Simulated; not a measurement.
# Al2 (quintet): one geometry, many settings

What do other methods and options give for Al2 (quintet) at this geometry, and how long do they take?

The runs use an electronic-structure code, Gaussian basis; the settings change from run to run.

15 further runs of the same task are left out: 3 that didn't finish, 12 set aside as unsound or not needed.

## (1) The geometry

The geometry is a PBE0/def2-TZVP stationary point (not a proven minimum) of the parent state, kept for this charge and spin.

2 atoms, charge 0, spin multiplicity 5.

Atoms are counted from 1 here; the program's logs count them from 0.

Bond lengths: Al1–Al2 2.479 Å.

## (2) CASCI(6,7)/STO-3G

Contents of in.yaml:

```yaml
crystal:
  periodic: [false, false, false]
  atoms:
    - {symbol: Al, position_ang: [0.000000, 0.000000, 0.000000]}
    - {symbol: Al, position_ang: [0.000000, 0.000000, 2.478843]}
basis:
  gaussian: {orbitals: STO-3G}
magnetization: {spin_polarized: false, initial_magnetization: 4}
correlation: {active_space: {window: {electrons: 6, orbitals: 7}, fixed_orbitals: true}}
```

Run with:

```console
$ dft run in.yaml --threads 1 --pin off --events-out ev --progress --plain --max-ram 2393MiB
```

Log:

```text
Functional definition: HF
  name "HF"
  cite "Fock, Z. Phys. 61, 126 (1930) doi:10.1007/BF01340294"
  parent pbe
  exchange = exact_x
  correlation = 0
185 factors; integrals over basis functions are off by at most 1.2e-4 eV
mean field evaluation 1: about -12997.1922 eV, gradient 4.6e0 eV
mean field evaluation 2: about -12997.1957 eV, gradient 4.6e0 eV
mean field evaluation 4: about -12997.6771 eV, gradient 1.3e-1 eV
mean field evaluation 8: about -12997.6770 eV, gradient 1.8e-2 eV
mean field evaluation 16: about -12997.8622 eV, gradient 1.1e0 eV
mean field evaluation 32: about -12997.8506 eV, gradient 3.3e-1 eV
mean field evaluation 64: about -12998.1893 eV, gradient 1.2e-2 eV
mean field -12998.19132547 eV, -477.6747207203 hartree, gradient 2.2e-6 eV, S^2 6.000000; 8 other end points of the search recorded, 0 dependent functions left out
reference -12998.19132547 eV, -477.6747207203 hartree; 15, 11 occupied and 3, 7 virtual orbitals, 185 factors
state -12999.47125672 eV, -477.7217573264 hartree
Total energy: -12999.47125672 eV, -477.7217573264 hartree
```

Run time: 0.12 s. Hardware: 1 thread of Arm Neoverse V2, shared host.

From the report: 39 determinants; active occupations 1.92, 1.05, 1.00, 0.93, 0.93, 0.09, 0.09.

## (3) CASSCF(6,6)/cc-pVDZ

Contents of in.yaml:

```yaml
crystal:
  periodic: [false, false, false]
  atoms:
    - {symbol: Al, position_ang: [0.000000, 0.000000, 0.000000]}
    - {symbol: Al, position_ang: [0.000000, 0.000000, 2.478843]}
basis:
  gaussian: {orbitals: cc-pVDZ, point_charges: [{charge: 1.00, position_ang: [3.702, 0.289, -0.114]}]}
magnetization: {spin_polarized: false, initial_magnetization: 4}
correlation: {active_space: {window: {electrons: 6, orbitals: 6}}}
```

The command is unchanged.

Log:

```text
Functional definition: HF
  name "HF"
  cite "Fock, Z. Phys. 61, 126 (1930) doi:10.1007/BF01340294"
  parent pbe
  exchange = exact_x
  correlation = 0
364 factors; integrals over basis functions are off by at most 8.1e-4 eV
mean field evaluation 1: about -13162.6405 eV, gradient 6.0e0 eV
mean field evaluation 2: about -13162.7706 eV, gradient 6.1e0 eV
mean field evaluation 4: about -13163.4836 eV, gradient 1.4e0 eV
mean field evaluation 8: about -13163.5377 eV, gradient 2.6e-1 eV
mean field evaluation 16: about -13163.5449 eV, gradient 3.1e-6 eV
mean field evaluation 32: about -13163.5184 eV, gradient 5.6e-1 eV
mean field -13163.54494105 eV, -483.7513540125 hartree, gradient 3.1e-6 eV, S^2 6.000000; 6 other end points of the search recorded, 0 dependent functions left out
reference -13163.54494105 eV, -483.7513540125 hartree; 15, 11 occupied and 21, 25 virtual orbitals, 364 factors
state -13163.90113452 eV, -483.7644438810 hartree
Total energy: -13163.90113452 eV, -483.7644438810 hartree
```

Wall time 0.78 s (1 thread of Arm Neoverse V2, shared host).

From the report: 36 determinants; active occupations 1.96, 1.02, 1.00, 1.00, 0.98, 0.05.

## (4) BCCD(T) on ROHF/6-31G*

Contents of in.yaml:

```yaml
crystal:
  periodic: [false, false, false]
  atoms:
    - {symbol: Al, position_ang: [0.000000, 0.000000, 0.000000]}
    - {symbol: Al, position_ang: [0.000000, 0.000000, 2.478843]}
basis:
  gaussian: {orbitals: "6-31G*"}
magnetization: {spin_polarized: false, initial_magnetization: 4}
correlation: {method: bccd_t, electrons: outside_noble_gas}
scf: {lower_state_search: off}
output: {forces: true}
```

Launched as before.

Log:

```text
Functional definition: HF
  name "HF"
  cite "Fock, Z. Phys. 61, 126 (1930) doi:10.1007/BF01340294"
  parent pbe
  exchange = exact_x
  correlation = 0
these checks for a lower state are left out or cut short: starts, cluster_reference, orbital_swaps, neighbouring_geometries, increment
330 factors; integrals over basis functions are off by at most 1.3e-3 eV
mean field evaluation 1: about -13161.4982 eV, gradient 5.4e0 eV
mean field evaluation 2: about -13161.5897 eV, gradient 5.6e0 eV
mean field evaluation 4: about -13162.2500 eV, gradient 6.7e-1 eV
mean field evaluation 8: about -13162.2698 eV, gradient 2.0e-1 eV
mean field evaluation 16: about -13162.2712 eV, gradient 1.5e-6 eV
mean field -13162.27123080 eV, -483.7045460240 hartree, gradient 1.5e-6 eV, S^2 6.000000; 0 other end points of the search recorded, 0 dependent functions left out
10 core orbitals not correlated: weight in the atoms' cores, before any rotation towards them, 1.000 or more for the frozen orbitals, at most 0.000 for the correlated occupied ones
reference -13162.27123080 eV, -483.7045460240 hartree; 5, 1 occupied and 23, 27 virtual orbitals, 330 factors
second order -1.74707330 eV of doubles, -0.00644452 eV of singles
cycle   1  -2.08447129 eV  change   -3.3e-1 eV  update   7.2e-2
cycle   2  -2.22720416 eV  change   -1.4e-1 eV  update   3.3e-2
cycle   3  -2.23558377 eV  change   -8.4e-3 eV  update   1.3e-2
cycle   4  -2.23702364 eV  change   -1.4e-3 eV  update   4.9e-3
cycle   5  -2.23652230 eV  change    5.0e-4 eV  update   1.7e-3
cycle   6  -2.23645335 eV  change    6.9e-5 eV  update   4.8e-4
cycle   7  -2.23679362 eV  change   -3.4e-4 eV  update   1.3e-4
cycle   8  -2.23670489 eV  change    8.9e-5 eV  update   4.3e-5
cycle   9  -2.23672038 eV  change   -1.5e-5 eV  update   1.5e-5
cycle  10  -2.23672543 eV  change   -5.1e-6 eV  update   4.6e-6
cycle  11  -2.23672500 eV  change    4.3e-7 eV  update   1.3e-6
cycle  12  -2.23672460 eV  change    4.0e-7 eV  update   3.7e-7
cycle  13  -2.23672465 eV  change   -4.7e-8 eV  update   1.1e-7
perturbative correction -0.14950753 eV, -0.0054943005 hartree
the calculation of the forces begins
Total energy: -13164.65746298 eV, -483.7922384393 hartree
Atom 0 at     0.000000     0.000000     0.000000 Å, force     0.000000     0.000000     0.778953 eV/Å
Atom 1 at     0.000000     0.000000     2.478843 Å, force     0.000000    -0.000000    -0.778953 eV/Å
Dipole moment:    -0.000000     0.000000    -0.000000 e Å
Checks for a lower state left out: starts, cluster_reference, orbital_swaps, neighbouring_geometries, increment
```

Wall time 0.93 s (1 thread of Arm Neoverse V2, shared host).

From the report: correlation -2.3862 eV; largest double amplitude 0.10.

## (5) MP2 on ROHF/def2-SVP

Contents of in.yaml:

```yaml
crystal:
  periodic: [false, false, false]
  atoms:
    - {symbol: Al, position_ang: [0.000000, 0.000000, 0.000000]}
    - {symbol: Al, position_ang: [0.000000, 0.000000, 2.478843]}
basis:
  gaussian: {orbitals: def2-SVP}
magnetization: {spin_polarized: false, initial_magnetization: 4}
hamiltonian: {pseudopotentials: {relativity: none}}
correlation: {method: mp2, electrons: valence}
```

Same command.

Log:

```text
Functional definition: HF
  name "HF"
  cite "Fock, Z. Phys. 61, 126 (1930) doi:10.1007/BF01340294"
  parent pbe
  exchange = exact_x
  correlation = 0
316 factors; integrals over basis functions are off by at most 1.4e-3 eV
mean field evaluation 1: about -13158.0019 eV, gradient 5.2e0 eV
mean field evaluation 2: about -13158.0892 eV, gradient 5.4e0 eV
mean field evaluation 4: about -13158.6436 eV, gradient 6.3e-1 eV
mean field evaluation 8: about -13158.6613 eV, gradient 1.9e-1 eV
mean field evaluation 16: about -13158.6625 eV, gradient 1.6e-6 eV
mean field evaluation 32: about -13158.6586 eV, gradient 1.3e-1 eV
mean field evaluation 64: about -13158.6364 eV, gradient 4.7e-1 eV
mean field -13158.66247888 eV, -483.5719268370 hartree, gradient 1.6e-6 eV, S^2 6.000000; 6 other end points of the search recorded, 0 dependent functions left out
mean field evaluation 96: about -13158.1352 eV, gradient 2.9e0 eV
10 core orbitals not correlated: weight in the atoms' cores, before any rotation towards them, 1.000 or more for the frozen orbitals, at most 0.000 for the correlated occupied ones
reference -13158.66247888 eV, -483.5719268370 hartree; 5, 1 occupied and 21, 25 virtual orbitals, 316 factors
second order -1.74921145 eV of doubles, -0.00617828 eV of singles
Total energy: -13160.41786861 eV, -483.6364362199 hartree
```

Run time: 0.42 s. Hardware: 1 thread of Arm Neoverse V2, shared host.

## (6) CCSDT on UHF/STO-3G

Contents of in.yaml:

```yaml
crystal:
  periodic: [false, false, false]
  atoms:
    - {symbol: Al, position_ang: [0.000000, 0.000000, 0.000000]}
    - {symbol: Al, position_ang: [0.000000, 0.000000, 2.478843]}
basis:
  gaussian: {orbitals: STO-3G}
magnetization: {spin_polarized: true, initial_magnetization: 4}
correlation: {method: ccsdt, electrons: outside_noble_gas}
scf: {lower_state_search: off}
```

The command is unchanged.

Log:

```text
Functional definition: HF
  name "HF"
  cite "Fock, Z. Phys. 61, 126 (1930) doi:10.1007/BF01340294"
  parent pbe
  exchange = exact_x
  correlation = 0
these checks for a lower state are left out or cut short: stability, starts, cluster_reference, orbital_swaps, neighbouring_geometries, increment
285 factors; integrals over basis functions are off by at most 2.4e-8 eV
mean field evaluation 1: about -12997.1427 eV, gradient 5.1e0 eV
mean field evaluation 2: about -12997.1454 eV, gradient 5.0e0 eV
mean field evaluation 4: about -12997.6745 eV, gradient 3.4e-1 eV
mean field evaluation 8: about -12997.6774 eV, gradient 2.5e-3 eV
mean field -12997.67724809 eV, -477.6558287252 hartree, gradient 1.0e-6 eV, S^2 6.000003; 0 other end points of the search recorded, 0 dependent functions left out
10 core orbitals not correlated: weight in the atoms' cores, before any rotation towards them, 1.000 or more for the frozen orbitals, at most 0.000 for the correlated occupied ones
reference -12997.67724809 eV, -477.6558287252 hartree; 5, 1 occupied and 3, 7 virtual orbitals, 285 factors
second order -1.94415390 eV of doubles, -0.00000000 eV of singles
cycle   1  -2.04569183 eV  change   -4.8e-1 eV  update   8.2e-2
cycle   2  -2.30757616 eV  change   -2.6e-1 eV  update   4.0e-2
cycle   3  -2.36187073 eV  change   -5.4e-2 eV  update   1.5e-2
cycle   4  -2.38014659 eV  change   -1.8e-2 eV  update   4.4e-3
cycle   5  -2.37117304 eV  change    9.0e-3 eV  update   1.8e-3
cycle   6  -2.38086853 eV  change   -9.7e-3 eV  update   9.7e-4
cycle   7  -2.37350371 eV  change    7.4e-3 eV  update   7.4e-4
cycle   8  -2.37489519 eV  change   -1.4e-3 eV  update   2.4e-4
cycle   9  -2.37500377 eV  change   -1.1e-4 eV  update   4.8e-5
cycle  10  -2.37503542 eV  change   -3.2e-5 eV  update   2.0e-5
cycle  11  -2.37510602 eV  change   -7.1e-5 eV  update   1.2e-5
cycle  12  -2.37510737 eV  change   -1.3e-6 eV  update   1.8e-6
cycle  13  -2.37510920 eV  change   -1.8e-6 eV  update   8.1e-7
cycle  14  -2.37510882 eV  change    3.8e-7 eV  update   1.9e-7
cycle  15  -2.37510820 eV  change    6.2e-7 eV  update   1.5e-7
cycle  16  -2.37510808 eV  change    1.2e-7 eV  update   7.0e-8
WARN: these amplitudes may be one of several solutions (largest doubles amplitude 0.18, level shift 2.71 eV)
Total energy: -13000.05235617 eV, -477.7431123371 hartree
Checks for a lower state left out: stability, starts, cluster_reference, orbital_swaps, neighbouring_geometries, increment
```

Wall time 0.6 s (1 thread of Arm Neoverse V2, shared host).

From the report: ⟨S²⟩ of the determinant 6.000 (pure quintet: 6.00); correlation -2.3751 eV; T1 0.024; largest double amplitude 0.18. The report flags that the cluster equations may have other roots.

## (7) CCSDT(Q)/B on ROHF/cc-pVDZ

Contents of in.yaml:

```yaml
crystal:
  periodic: [false, false, false]
  atoms:
    - {symbol: Al, position_ang: [0.000000, 0.000000, 0.000000]}
    - {symbol: Al, position_ang: [0.000000, 0.000000, 2.478843]}
basis:
  gaussian: {orbitals: cc-pVDZ}
magnetization: {spin_polarized: false, initial_magnetization: 4}
correlation: {method: ccsdt_q_b, electrons: outside_noble_gas}
```

Same command.

Log:

```text
Functional definition: HF
  name "HF"
  cite "Fock, Z. Phys. 61, 126 (1930) doi:10.1007/BF01340294"
  parent pbe
  exchange = exact_x
  correlation = 0
657 factors; integrals over basis functions are off by at most 1.7e-7 eV
mean field evaluation 1: about -13162.3714 eV, gradient 5.2e0 eV
mean field evaluation 2: about -13162.4797 eV, gradient 5.4e0 eV
mean field evaluation 4: about -13163.0971 eV, gradient 6.2e-1 eV
mean field evaluation 8: about -13163.1171 eV, gradient 1.8e-1 eV
mean field evaluation 16: about -13163.1182 eV, gradient 2.7e-6 eV
mean field evaluation 32: about -13162.9839 eV, gradient 9.7e-1 eV
mean field evaluation 64: about -13161.1010 eV, gradient 5.0e0 eV
mean field evaluation 96: about -13160.6835 eV, gradient 1.1e-3 eV
mean field evaluation 128: about -13161.6218 eV, gradient 7.8e-1 eV
mean field evaluation 160: about -13160.7693 eV, gradient 1.7e0 eV
mean field evaluation 192: about -13159.6107 eV, gradient 8.8e-1 eV
mean field -13163.11818472 eV, -483.7356710064 hartree, gradient 2.7e-6 eV, S^2 6.000000; 10 other end points of the search recorded, 0 dependent functions left out
mean field evaluation 224: about -13163.1007 eV, gradient 3.4e-1 eV
mean field evaluation 256: about -13163.0852 eV, gradient 4.3e-1 eV
determinant -13163.11818472 eV, -483.7356710064 hartree, with singles and doubles -13165.48507037 eV, -483.8226524498 hartree
determinant -13161.69305195 eV, -483.6832983433 hartree, with singles and doubles -13163.55201727 eV, -483.7516140586 hartree
determinant -13160.84514754 eV, -483.6521384310 hartree, with singles and doubles -13163.30880080 eV, -483.7426760183 hartree
determinant -13160.68354574 eV, -483.6461996744 hartree, with singles and doubles -13163.29071207 eV, -483.7420112698 hartree
determinant -13159.66203754 eV, -483.6086599405 hartree, with singles and doubles -13163.00821455 eV, -483.7316296773 hartree
10 core orbitals not correlated: weight in the atoms' cores, before any rotation towards them, 1.000 or more for the frozen orbitals, at most 0.000 for the correlated occupied ones
reference -13163.11818472 eV, -483.7356710064 hartree; 5, 1 occupied and 21, 25 virtual orbitals, 657 factors
second order -1.84410681 eV of doubles, -0.00651824 eV of singles
cycle   1  -2.19023896 eV  change   -3.4e-1 eV  update   8.6e-2
cycle   2  -2.47471391 eV  change   -2.8e-1 eV  update   4.6e-2
cycle   3  -2.55137982 eV  change   -7.7e-2 eV  update   2.2e-2
cycle   4  -2.55983642 eV  change   -8.5e-3 eV  update   9.4e-3
cycle   5  -2.56632377 eV  change   -6.5e-3 eV  update   3.3e-3
cycle   6  -2.56379838 eV  change    2.5e-3 eV  update   1.4e-3
cycle   7  -2.56469740 eV  change   -9.0e-4 eV  update   5.9e-4
cycle   8  -2.56517077 eV  change   -4.7e-4 eV  update   2.3e-4
cycle   9  -2.56493253 eV  change    2.4e-4 eV  update   1.0e-4
cycle  10  -2.56488764 eV  change    4.5e-5 eV  update   3.6e-5
cycle  11  -2.56493933 eV  change   -5.2e-5 eV  update   1.6e-5
cycle  12  -2.56493256 eV  change    6.8e-6 eV  update   5.3e-6
cycle  13  -2.56493245 eV  change    1.2e-7 eV  update   2.4e-6
cycle  14  -2.56492966 eV  change    2.8e-6 eV  update   8.5e-7
cycle  15  -2.56493027 eV  change   -6.1e-7 eV  update   3.2e-7
cycle  16  -2.56493029 eV  change   -2.2e-8 eV  update   1.0e-7
perturbative correction -0.01211263 eV, -0.0004451308 hartree
Total energy: -13165.69522764 eV, -483.8303755869 hartree
```

Run time: 3.1 s. Hardware: 1 thread of Arm Neoverse V2, shared host.

From the report: correlation -2.5770 eV; T1 0.034; largest double amplitude 0.12.

## (8) All runs side by side

Where basis and cores are those of an earlier FCI/cc-pVDZ run (-13165.6987 eV), and the state is the same kind, the miss against it is given. † marks a result that the program doubts.

| level | correlated | functions | energy (eV) | from FCI (meV) | time |
| --- | --- | --- | --- | --- | --- |
| CASCI(6,7)/STO-3G |  | 18 | -12999.4713 |  | 0.12 s |
| CASSCF(6,6)/cc-pVDZ (beside a point charge) |  | 36 | -13163.9011 |  | 0.78 s |
| BCCD(T) on ROHF/6-31G* | outside noble gas | 38 | -13164.6575 |  | 0.93 s |
| MP2 on ROHF/def2-SVP | valence | 36 | -13160.4179 |  | 0.42 s |
| CCSDT on UHF/STO-3G † | outside noble gas | 18 | -13000.0524 |  | 0.6 s |
| CCSDT(Q)/B on ROHF/cc-pVDZ | outside noble gas | 36 | -13165.6952 | 3.5 | 3.1 s |

## (9) Summary of results

| quantity | value |
| --- | --- |
| runs | 6 |
| quickest | CASCI(6,7)/STO-3G, 0.12 s |
| slowest | CCSDT(Q)/B on ROHF/cc-pVDZ, 3.1 s |

Total energies in different bases, with other cores or another treatment of relativity can't be set against each other. CCSDT(Q)/B on ROHF/cc-pVDZ took 26 times as long as CASCI(6,7)/STO-3G; the jobs differ in more than the method.
